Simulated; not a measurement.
In DFT-PBE with PAW potentials, BaTiO3 in the cubic perovskite structure (Pm-3m) relaxes to a = 4.019 Å. Ba has 12 nearest neighbours from 2.84 Å (cuboctahedral); Ti has 6 nearest neighbours from 2.01 Å (octahedral). Against the elements it lies at -3.07 eV/atom, with no fitted shifts.

It is gapped at this level: 1.79 eV (indirect). The valence maximum lies at R and the conduction minimum at Γ. Gap from PBE with spin–orbit coupling: 1.77 eV.

An equation-of-state fit gives a bulk modulus of 163 GPa.

Measured, for comparison: gap (eV) 3.20 [temperature not stated; as given in Yu-ichiro Matsushita, Kazuma Nakamura, Atsushi Oshiyama, Physical Review B (2011), arXiv:1104.2769] against 1.79 (1.77 with spin–orbit coupling); a (Å) 4.001 [high temperature; as given in Yubo Zhang, Jianwei Sun, John P. Perdew et al., Physical review. B. (2017), arXiv:1702.04817] against 4.019; B₀ (GPa) 162 [temperature not stated; as given in Yu-ichiro Matsushita, Kazuma Nakamura, Atsushi Oshiyama, Physical Review B (2011), arXiv:1104.2769] against 163. The calculation is for a static lattice.

This is a known high-temperature phase of the composition, computed here at zero pressure and temperature. The cell was relaxed with PBE under the symmetry of its start; whether a distortion lowers the energy is not shown. No spin polarisation was allowed. The references are the lowest solids computed at this level, not always the standard phases (solids in place of the gases). Scalar-relativistic: spin–orbit coupling is off unless named, which matters more the heavier the elements.

Potentials: the earlier of the program's two PAW sets.
